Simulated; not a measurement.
**SiNH₄ (quartet): one geometry, many settings at distance Si1–H5 along a hydrogen transfer = 1.634 Å**

What do other methods and options give for SiNH₄ (quartet) at this geometry, and how long do they take?

Computed with an electronic-structure code, Gaussian basis. Level: the settings change from run to run.

9 further runs of the same task are left out: 1 for a mislabelled method, 8 that didn't finish.

**1. The geometry**

The geometry derives from fragments relaxed apart (PBE0/def2-TZVP) and kept rigid, so it is no stationary point. A hydrogen atom is moved between rigid fragments.

6 atoms, charge 0, spin multiplicity 4.

Atoms are counted from 1 here; the program's logs count them from 0.

Bond lengths: Si1–H2 1.485 Å, Si1–H3 1.485 Å, Si1–H4 1.485 Å, Si1–H5 1.634 Å, H5–N6 1.239 Å. Angles: H2–Si1–H3 109.5°, H2–Si1–H4 109.5°, H2–Si1–H5 109.5°, H3–Si1–H4 109.5°, H3–Si1–H5 109.5°, H4–Si1–H5 109.5°, Si1–H5–N6 180.0°.

**2. BCCD(T) on UHF/cc-pVDZ**

in.yaml reads:

```yaml
crystal:
  periodic: [false, false, false]
  atoms:
    - {symbol: Si, position_ang: [-0.875723, 0.000000, 0.000000]}
    - {symbol: H, position_ang: [-1.370595, 1.399708, 0.000000]}
    - {symbol: H, position_ang: [-1.370595, -0.699854, 1.212183]}
    - {symbol: H, position_ang: [-1.370595, -0.699854, -1.212183]}
    - {symbol: H, position_ang: [0.758277, 0.000000, 0.000000]}
    - {symbol: N, position_ang: [1.997277, 0.000000, 0.000000]}
basis:
  gaussian: {orbitals: cc-pVDZ}
magnetization: {spin_polarized: true, initial_magnetization: 3}
correlation: {method: bccd_t, electrons: valence}
scf: {omitted_lower_state_checks: [cluster_reference]}
```

Command:

```bash
dft run in.yaml --threads 1 --pin off --events-out ev --progress --plain --max-ram 2393MiB
```

Output:

```text
Functional definition: HF
  name "HF"
  cite "Fock, Z. Phys. 61, 126 (1930) doi:10.1007/BF01340294"
  parent pbe
  exchange = exact_x
  correlation = 0
these checks for a lower state are left out or cut short: cluster_reference
491 factors; integrals over basis functions are off by at most 1.4e-3 eV
mean field evaluation 1: about -9402.1828 eV, gradient 9.8e0 eV
mean field evaluation 2: about -9402.2129 eV, gradient 9.9e0 eV
mean field evaluation 4: about -9403.3620 eV, gradient 1.3e0 eV
mean field evaluation 8: about -9403.3936 eV, gradient 1.5e-3 eV
mean field -9403.39364620 eV, -345.5683426486 hartree, gradient 7.1e-6 eV, S^2 3.786833; 0 other end points of the search recorded, 0 dependent functions left out
6 core orbitals not correlated: weight in the atoms' cores, before any rotation towards them, 1.000 or more for the frozen orbitals, at most 0.000 for the correlated occupied ones
reference -9403.39364620 eV, -345.5683426486 hartree; 8, 5 occupied and 38, 41 virtual orbitals, 491 factors
second order -5.59951292 eV of doubles, -0.00000000 eV of singles
cycle   1  -6.55799957 eV  change   -9.6e-1 eV  update   6.9e-2
cycle   2  -6.88523328 eV  change   -3.3e-1 eV  update   2.7e-2
cycle   3  -6.90285262 eV  change   -1.8e-2 eV  update   1.0e-2
cycle   4  -6.89660924 eV  change    6.2e-3 eV  update   4.4e-3
cycle   5  -6.89593158 eV  change    6.8e-4 eV  update   2.1e-3
cycle   6  -6.89584049 eV  change    9.1e-5 eV  update   9.0e-4
cycle   7  -6.89610347 eV  change   -2.6e-4 eV  update   3.5e-4
cycle   8  -6.89622592 eV  change   -1.2e-4 eV  update   1.0e-4
cycle   9  -6.89619266 eV  change    3.3e-5 eV  update   3.9e-5
cycle  10  -6.89618030 eV  change    1.2e-5 eV  update   1.4e-5
perturbative correction -0.14460975 eV, -0.0053143102 hartree
Total energy: -9410.43443625 eV, -345.8270869105 hartree
Checks for a lower state left out: cluster_reference
```

It took 1.5 s on 1 thread of Arm Neoverse V2, shared host.

From the report: ⟨S²⟩ of the determinant 3.787 (pure quartet: 3.75); correlation -7.0408 eV; largest double amplitude 0.03.

**3. BCCD(T) on ROHF/cc-pVDZ**

in.yaml, as its differences from that of step 2:

```diff
@@ -11,4 +11,3 @@
   gaussian: {orbitals: cc-pVDZ}
-magnetization: {spin_polarized: true, initial_magnetization: 3}
+magnetization: {spin_polarized: false, initial_magnetization: 3}
 correlation: {method: bccd_t, electrons: valence}
-scf: {omitted_lower_state_checks: [cluster_reference]}
```

Same command.

Output, shortened:

```text
Functional definition: HF
  name "HF"
  cite "Fock, Z. Phys. 61, 126 (1930) doi:10.1007/BF01340294"
  parent pbe
[...]
491 factors; integrals over basis functions are off by at most 1.4e-3 eV
[...]
mean field -9403.04952040 eV, -345.5556962590 hartree, gradient 2.6e-6 eV, S^2 3.750000; 0 other end points of the search recorded, 0 dependent functions left out
[...]
6 core orbitals not correlated: weight in the atoms' cores, before any rotation towards them, 1.000 or more for the frozen orbitals, at most 0.000 for the correlated occupied ones
reference -9403.04952040 eV, -345.5556962590 hartree; 8, 5 occupied and 38, 41 virtual orbitals, 491 factors
second order -5.77821412 eV of doubles, -0.18253566 eV of singles
cycle   1  -6.93010508 eV  change   -9.6e-1 eV  update   7.0e-2
[...]
cycle  10  -7.23866886 eV  change    1.8e-6 eV  update   1.2e-5
perturbative correction -0.14462625 eV, -0.0053149168 hartree
Total energy: -9410.43281552 eV, -345.8270273497 hartree
```

It took 1.6 s on 1 thread of Arm Neoverse V2, shared host.

From the report: correlation -7.3833 eV; largest double amplitude 0.03.

**4. MP2 on UHF/6-31G**

in.yaml, as its differences from that of step 3:

```diff
@@ -10,4 +10,5 @@
 basis:
-  gaussian: {orbitals: cc-pVDZ}
-magnetization: {spin_polarized: false, initial_magnetization: 3}
-correlation: {method: bccd_t, electrons: valence}
+  gaussian: {orbitals: 6-31G}
+magnetization: {spin_polarized: true, initial_magnetization: 3}
+correlation: {method: mp2, electrons: all}
+output: {forces: true}
```

Launched as before.

Output, shortened:

```text
Functional definition: HF
  name "HF"
  cite "Fock, Z. Phys. 61, 126 (1930) doi:10.1007/BF01340294"
  parent pbe
[...]
400 factors; integrals over basis functions are off by at most 2.7e-4 eV
[...]
mean field -9401.33847269 eV, -345.4928164151 hartree, gradient 6.7e-6 eV, S^2 3.790453; 0 other end points of the search recorded, 0 dependent functions left out
reference -9401.33847269 eV, -345.4928164151 hartree; 14, 11 occupied and 16, 19 virtual orbitals, 400 factors
second order -2.88995615 eV of doubles, -0.00000000 eV of singles
[...]
Total energy: -9404.22842884 eV, -345.5990203449 hartree
Atom 0 at    -0.875723     0.000000     0.000000 Å, force    -0.909764    -0.000004    -0.000000 eV/Å
Atom 1 at    -1.370595     1.399708     0.000000 Å, force    -0.120470     0.404867    -0.000000 eV/Å
Atom 2 at    -1.370595    -0.699854     1.212183 Å, force    -0.120468    -0.202432     0.350621 eV/Å
Atom 3 at    -1.370595    -0.699854    -1.212183 Å, force    -0.120468    -0.202432    -0.350621 eV/Å
Atom 4 at     0.758277     0.000000     0.000000 Å, force    -0.793953    -0.000000    -0.000000 eV/Å
Atom 5 at     1.997277     0.000000     0.000000 Å, force     2.065123     0.000000     0.000000 eV/Å
Dipole moment:    -0.134167     0.000000     0.000000 e Å
```

It took 0.36 s on 1 thread of Arm Neoverse V2, shared host.

From the report: ⟨S²⟩ of the determinant 3.790 (pure quartet: 3.75).

**5. CCSD(T) on UHF/cc-pVDZ**

in.yaml, as its differences from that of step 4:

```diff
@@ -10,5 +10,5 @@
 basis:
-  gaussian: {orbitals: 6-31G}
+  gaussian: {orbitals: cc-pVDZ}
 magnetization: {spin_polarized: true, initial_magnetization: 3}
-correlation: {method: mp2, electrons: all}
-output: {forces: true}
+correlation: {method: ccsd_t, electrons: outside_noble_gas}
+scf: {lower_state_search: off}
```

The command is unchanged.

Output, shortened:

```text
Functional definition: HF
  name "HF"
  cite "Fock, Z. Phys. 61, 126 (1930) doi:10.1007/BF01340294"
  parent pbe
[...]
491 factors; integrals over basis functions are off by at most 1.4e-3 eV
[...]
mean field -9403.39364620 eV, -345.5683426486 hartree, gradient 7.1e-6 eV, S^2 3.786833; 0 other end points of the search recorded, 0 dependent functions left out
6 core orbitals not correlated: weight in the atoms' cores, before any rotation towards them, 1.000 or more for the frozen orbitals, at most 0.000 for the correlated occupied ones
reference -9403.39364620 eV, -345.5683426486 hartree; 8, 5 occupied and 38, 41 virtual orbitals, 491 factors
second order -5.59951292 eV of doubles, -0.00000000 eV of singles
cycle   1  -6.53670592 eV  change   -9.4e-1 eV  update   6.9e-2
[...]
cycle  10  -6.90383343 eV  change    6.8e-6 eV  update   9.8e-6
perturbative correction -0.13622474 eV, -0.0050061667 hartree
Total energy: -9410.43370437 eV, -345.8270600144 hartree
Checks for a lower state left out: stability, starts, cluster_reference, orbital_swaps, neighbouring_geometries, increment
```

Wall time 1.1 s (1 thread of Arm Neoverse V2, shared host).

From the report: ⟨S²⟩ of the determinant 3.787 (pure quartet: 3.75); correlation -7.0401 eV; T1 0.016; largest double amplitude 0.03.

**6. MP2 on UHF/STO-3G**

in.yaml, as its differences from that of step 5:

```diff
@@ -10,5 +10,4 @@
 basis:
-  gaussian: {orbitals: cc-pVDZ}
+  gaussian: {orbitals: STO-3G}
 magnetization: {spin_polarized: true, initial_magnetization: 3}
-correlation: {method: ccsd_t, electrons: outside_noble_gas}
-scf: {lower_state_search: off}
+correlation: {method: mp2, electrons: all}
```

The command is unchanged.

Output:

```text
Functional definition: HF
  name "HF"
  cite "Fock, Z. Phys. 61, 126 (1930) doi:10.1007/BF01340294"
  parent pbe
  exchange = exact_x
  correlation = 0
208 factors; integrals over basis functions are off by at most 3.2e-5 eV
mean field evaluation 1: about -9293.2518 eV, gradient 7.9e0 eV
mean field evaluation 2: about -9293.2934 eV, gradient 7.8e0 eV
mean field evaluation 4: about -9294.0934 eV, gradient 1.4e0 eV
mean field evaluation 8: about -9294.1305 eV, gradient 2.4e-2 eV
mean field -9294.13051061 eV, -341.5529964770 hartree, gradient 6.2e-7 eV, S^2 3.786238; 0 other end points of the search recorded, 0 dependent functions left out
reference -9294.13051061 eV, -341.5529964770 hartree; 14, 11 occupied and 4, 7 virtual orbitals, 208 factors
second order -1.45320580 eV of doubles, -0.00000000 eV of singles
Total energy: -9295.58371641 eV, -341.6064008050 hartree
```

Run time: 0.09 s. Hardware: 1 thread of Arm Neoverse V2, shared host.

From the report: ⟨S²⟩ of the determinant 3.786 (pure quartet: 3.75).

**7. BCCD(T)/6-31G**

in.yaml, as its differences from that of step 6:

```diff
@@ -10,4 +10,6 @@
 basis:
-  gaussian: {orbitals: STO-3G}
+  gaussian: {orbitals: 6-31G}
 magnetization: {spin_polarized: true, initial_magnetization: 3}
-correlation: {method: mp2, electrons: all}
+hamiltonian: {xc: {name: PBE0}}
+correlation: {method: bccd_t, electrons: valence, diis_vectors: 4}
+scf: {lower_state_search: off}
```

The command is unchanged.

Output, shortened:

```text
Functional definition: PBE0
  name "PBE0"
  cite "Adamo & Barone, J. Chem. Phys. 110, 6158 (1999) doi:10.1063/1.478522"
  cite "Perdew, Burke & Ernzerhof, Phys. Rev. Lett. 77, 3865 (1996) doi:10.1103/PhysRevLett.77.3865"
  parent pbe
[...]
400 factors; integrals over basis functions are off by at most 2.7e-4 eV
[...]
mean field -9420.37582749 eV, -346.1924263000 hartree, gradient 7.1e-6 eV, S^2 3.760376; 0 other end points of the search recorded, 0 dependent functions left out
6 core orbitals not correlated: weight in the atoms' cores, before any rotation towards them, 1.000 or more for the frozen orbitals, at most 0.000 for the correlated occupied ones
reference -9400.99746504 eV, -345.4802846154 hartree; 8, 5 occupied and 16, 19 virtual orbitals, 400 factors
second order -3.03050130 eV of doubles, -0.18679862 eV of singles
cycle   1  -3.72655341 eV  change   -5.1e-1 eV  update   5.7e-2
[...]
cycle  10  -3.98366612 eV  change   -1.6e-6 eV  update   1.3e-5
perturbative correction -0.05347124 eV, -0.0019650316 hartree
Total energy: -9405.03460239 eV, -345.6286466766 hartree
Checks for a lower state left out: stability, starts, cluster_reference, orbital_swaps, neighbouring_geometries, increment
```

Wall time 1.1 s (1 thread of Arm Neoverse V2, shared host).

From the report: ⟨S²⟩ of the determinant 3.760 (pure quartet: 3.75); correlation -4.0371 eV; largest double amplitude 0.05.

**8. CCSD/6-31G**

in.yaml, as its differences from that of step 7:

```diff
@@ -11,5 +11,5 @@
   gaussian: {orbitals: 6-31G}
-magnetization: {spin_polarized: true, initial_magnetization: 3}
-hamiltonian: {xc: {name: PBE0}}
-correlation: {method: bccd_t, electrons: valence, diis_vectors: 4}
-scf: {lower_state_search: off}
+magnetization: {spin_polarized: false, initial_magnetization: 3}
+hamiltonian: {xc: {name: PBE}}
+correlation: {method: ccsd, electrons: valence}
+output: {forces: true}
```

Launched as before.

Output, shortened:

```text
Functional definition: PBE
  name "PBE"
  cite "Perdew, Burke & Ernzerhof, Phys. Rev. Lett. 77, 3865 (1996) doi:10.1103/PhysRevLett.77.3865"
  parent pbe
[...]
400 factors; integrals over basis functions are off by at most 2.7e-4 eV
[...]
mean field -9419.37795282 eV, -346.1557550824 hartree, gradient 3.5e-6 eV, S^2 3.750000; 0 other end points of the search recorded, 0 dependent functions left out
6 core orbitals not correlated: weight in the atoms' cores, before any rotation towards them, 1.000 or more for the frozen orbitals, at most 0.000 for the correlated occupied ones
reference -9400.52423312 eV, -345.4628936631 hartree; 8, 5 occupied and 16, 19 virtual orbitals, 400 factors
second order -3.19941936 eV of doubles, -0.43027187 eV of singles
cycle   1  -4.14754800 eV  change   -5.2e-1 eV  update   5.9e-2
[...]
cycle  12  -4.40737759 eV  change   -2.9e-7 eV  update   1.5e-6
[...]
Total energy: -9404.93161071 eV, -345.6248618019 hartree
Atom 0 at    -0.875723     0.000000     0.000000 Å, force    -0.936338    -0.000004    -0.000000 eV/Å
Atom 1 at    -1.370595     1.399708     0.000000 Å, force    -0.176808     0.558831    -0.000000 eV/Å
Atom 2 at    -1.370595    -0.699854     1.212183 Å, force    -0.176807    -0.279413     0.483957 eV/Å
Atom 3 at    -1.370595    -0.699854    -1.212183 Å, force    -0.176807    -0.279413    -0.483957 eV/Å
Atom 4 at     0.758277     0.000000     0.000000 Å, force    -0.667476    -0.000000     0.000000 eV/Å
Atom 5 at     1.997277     0.000000     0.000000 Å, force     2.134235     0.000000    -0.000000 eV/Å
Dipole moment:    -0.129773     0.000000     0.000000 e Å
```

It took 2.2 s on 1 thread of Arm Neoverse V2, shared host.

From the report: correlation -4.4074 eV; T1 0.026; largest double amplitude 0.06. The orbitals are Kohn-Sham ones, so correlation energy and T1 don't compare with those on Hartree-Fock orbitals.

**9. NEVPT2(9,6)/6-31G***

in.yaml, as its differences from that of step 8:

```diff
@@ -10,6 +10,6 @@
 basis:
-  gaussian: {orbitals: 6-31G}
+  gaussian: {orbitals: "6-31G*", point_charges: [{charge: -1.00, position_ang: [6.444, -0.133, 0.637]}]}
 magnetization: {spin_polarized: false, initial_magnetization: 3}
-hamiltonian: {xc: {name: PBE}}
-correlation: {method: ccsd, electrons: valence}
+correlation: {method: sc_nevpt2, electrons: valence, active_space: {window: {electrons: 9, orbitals: 6}, states: [{multiplicity: 4, weights: [0.5, 1]}]}}
+accuracy: high
 output: {forces: true}
```

Launched as before.

Output, shortened:

```text
Functional definition: HF
  name "HF"
  cite "Fock, Z. Phys. 61, 126 (1930) doi:10.1007/BF01340294"
  parent pbe
[...]
854 factors; integrals over basis functions are off by at most 3.0e-9 eV
[...]
mean field -9402.30794221 eV, -345.5284437632 hartree, gradient 3.1e-8 eV, S^2 3.750000; 0 other end points of the search recorded, 0 dependent functions left out
reference -9402.30794221 eV, -345.5284437632 hartree; 14, 11 occupied and 28, 31 virtual orbitals, 854 factors
state -9401.80323260 eV, -345.5098960270 hartree
state -9396.64923511 eV, -345.3204901128 hartree
state -9401.80323260 eV, -345.5098960270 hartree; corrected -9407.02997105 eV, -345.7019751223 hartree
state -9396.64923511 eV, -345.3204901128 hartree; corrected -9401.53586884 eV, -345.5000705901 hartree
[...]
WARN: the results are in doubt because close orbitals or states may skew the forces
Total energy: -9403.36723625 eV, -345.5673721008 hartree
Atom 0 at    -0.875723     0.000000     0.000000 Å, force    -2.693525     0.070554     0.009280 eV/Å
Atom 1 at    -1.370595     1.399708     0.000000 Å, force     0.077101     0.034952    -0.007798 eV/Å
Atom 2 at    -1.370595    -0.699854     1.212183 Å, force     0.109122    -0.045624     0.023113 eV/Å
Atom 3 at    -1.370595    -0.699854    -1.212183 Å, force     0.089575    -0.038933    -0.027233 eV/Å
Atom 4 at     0.758277     0.000000     0.000000 Å, force     3.372207    -0.005593     0.003327 eV/Å
Atom 5 at     1.997277     0.000000     0.000000 Å, force    -1.009229    -0.013171    -0.011755 eV/Å
Dipole moment:    -0.347623    -0.001824     0.004142 e Å
In doubt: close orbitals or states may skew the forces
```

Run time: 3.3 s. Hardware: 1 thread of Arm Neoverse V2, shared host.

From the report: 20 determinants; active occupations (of the averaged states) 2.00, 2.00, 1.67, 1.33, 1.00, 1.00. The program marks this result as in doubt; its last lines say why.

**10. The runs in one table**

Where basis and cores are those of an earlier UCCSDT(Q)/cc-pVDZ run (-9410.4699 eV), and the state is the same kind, the miss against it is given. † marks a result that the program doubts.

```csv
level,correlated,functions,energy (eV),from UCCSDT(Q) (meV),time
BCCD(T) on UHF/cc-pVDZ,valence,52,-9410.4344,35.4,1.5 s
BCCD(T) on ROHF/cc-pVDZ,valence,52,-9410.4328,37.0,1.6 s
MP2 on UHF/6-31G,all,30,-9404.2284,,0.36 s
CCSD(T) on UHF/cc-pVDZ,outside noble gas,52,-9410.4337,36.2,1.1 s
MP2 on UHF/STO-3G,all,18,-9295.5837,,0.09 s
BCCD(T)/6-31G (on PBE0 orbitals),valence,30,-9405.0346,,1.1 s
CCSD/6-31G (on PBE orbitals),valence,30,-9404.9316,,2.2 s
"NEVPT2(9,6)/6-31G* (mean of several states, beside a point charge) †",valence,42,-9403.3672,,3.3 s
```

**11. Results**

| quantity | value |
| --- | --- |
| runs | 8 |
| quickest | MP2 on UHF/STO-3G, 0.09 s |
| slowest | NEVPT2(9,6)/6-31G* (mean of several states, beside a point charge) †, 3.3 s |

What this shows: Total energies in different bases, with other cores or another treatment of relativity can't be set against each other. NEVPT2(9,6)/6-31G* (mean of several states, beside a point charge) † took 37 times as long as MP2 on UHF/STO-3G; the jobs differ in more than the method. Among the correlated runs with a miss given, it spans +35 to +37 meV.
